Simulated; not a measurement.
**Stiff and light: specific stiffness**

A short materials screen. The pitch of a micro-beam scales with √(E/ρ), and the ratio of shear to bulk modulus hints at brittleness.

diamond serves as the reference. A doubly clamped beam 20 μm long and 200 nm thick, first flexural mode, no residual stress.

### Data

Computed with a plane-wave PAW program. K, G: LDA, elastic tensor, Hill average; density, volume per atom: LDA, relaxed cell.

Working rules: Pugh ratio k = G/K (over about 0.57 points to brittle, under it to ductile behaviour); E = 9KG/(3K + G); bar speed = √(E/ρ); f = 1.028 √(E/ρ) t/L², in MHz for km/s, nm and μm.

| crystal | K (GPa) | G (GPa) | density (g/cm³) | V (Å³/atom) | measured K (GPa) | k = G/K | E (GPa) | bar speed (km/s) | beam frequency (MHz) |
|---|---|---|---|---|---|---|---|---|---|
| HfC (rock salt) | 262 | 198 | 13.24 | 11.95 | – | 0.76 | 474.5 | 5.99 | 3.08 |
| ZrO2 (Pnma, oP12) | 175 | 89.4 | 5.94 | 11.48 | – | 0.51 | 229.2 | 6.21 | 3.19 |
| HfB2 (P6/mmm) | 274 | 265 | 11.64 | 9.51 | – | 0.97 | 601.2 | 7.19 | 3.70 |
| NbC (rock salt) | 333 | 224 | 8.03 | 10.84 | – | 0.67 | 548.9 | 8.27 | 4.25 |
| 3C-SiC | 229 | 193 | 3.28 | 10.14 | 225 | 0.84 | 452.0 | 11.74 | 6.03 |
| diamond, reference | 467 | 544 | 3.62 | 5.51 | 442 | 1.16 | 1176 | 18.02 | 9.26 |

Runs started from generated or typed cells of the structure named: 3C-SiC; diamond. No claim is made that these are known or stable phases: ZrO2 (Pnma, oP12). Of the phases: diamond is metastable against graphite at zero pressure. Over 15 meV/atom above the lowest phase of their formula at hand: ZrO2 (Pnma, oP12) (27 meV/atom, r²SCAN). Spin–orbit coupling is left out unless named.

### Worked example

Arithmetic for HfC:

1. k = 198/262 = 0.76
2. E = 9 × 262 × 198/(3 × 262 + 198) = 474.5 GPa
3. bar speed: √(474.5/13.24) = 5.99 km/s
4. f = 1.028 × 5.99 × 200/20² = 3.08 MHz

The steps for diamond:

1. k = 544/467 = 1.16
2. E = 9 × 467 × 544/(3 × 467 + 544) = 1176 GPa
3. bar speed: √(1176/3.62) = 18.02 km/s
4. f = 1.028 × 18.02 × 200/20² = 9.26 MHz

### Result

Ranking by beam frequency, highest first: diamond (9.26 ± 0.40), 3C-SiC (6.03 ± 0.27), NbC (4.25 ± 0.20), HfB2 (3.70 ± 0.16), ZrO2 (Pnma, oP12) (3.19 ± 0.15) ≈ HfC (3.08 ± 0.14). The ± follows from allowances picked for this note (K 10 %, G 10 %, density 4 %), carried to first order and added in quadrature; ≈ joins neighbours closer than their two ± added in quadrature. On this figure 0 of 5 candidates do clearly better than the reference.

The usual expectation is that K falls with volume per atom (bulk modulus is bond energy per volume, so short bonds count steeply). These rows show that weakly (rank correlation −0.60 over 6 rows).

K, computed minus measured: 3C-SiC +2 %, diamond +6 %.

### Caveats

Polycrystal averages of solids that hold B, C, N, O or Si, with a universal anisotropy index under 0.8. Film stress and anchors shift real frequencies, and Pugh's ratio is a rule of thumb. Where several phases of a formula are at hand, those over 0.1 eV/atom above the lowest were not drawn (by r²SCAN where it compared them, else by the largest value; a layered or molecular lowest phase counts only with a dispersion term); other phases could lie lower still. Rows were sampled with a lean to familiar crystals, related or not, whatever their agreement with measurement; tables with many equal figures were not kept. Limits of the draw: G over 60 GPa and over half of K, three elements at most and B, C, N, O or Si among them, no carbonates, anisotropy index under 0.8; for moduli and speeds, an anisotropy index under 2.5, no layered crystals; no unfamiliar magnets, and cubic perovskites only if shown or known to be stable. As a rule kept out of such tables: 4f compounds, open-shell compounds run without a Hubbard term, cells found unstable in the tests at hand, cells close to a higher symmetry, and runs set to a pressure or over 12 % in volume from the crystal's fullest run. A dash marks a value that is not given here.

A measured value of the kinds listed is shown where the reference table holds a checked lead value of that kind for the structure, not marked there as doubtful, approximate or recalled, whatever its agreement with ours; values from the Materials Project, the COD, web pages and sources after 2024 are not used, and direct gaps only where our runs find the gap direct. Measured values: 3C-SiC K (from single-crystal Cij; temperature not stated), diamond K (from single-crystal Cij; temperature not stated), as given in Råsander et al. 2015, arXiv:1505.02379. Differences from them hold thermal and zero-point effects unless the basis says static lattice.
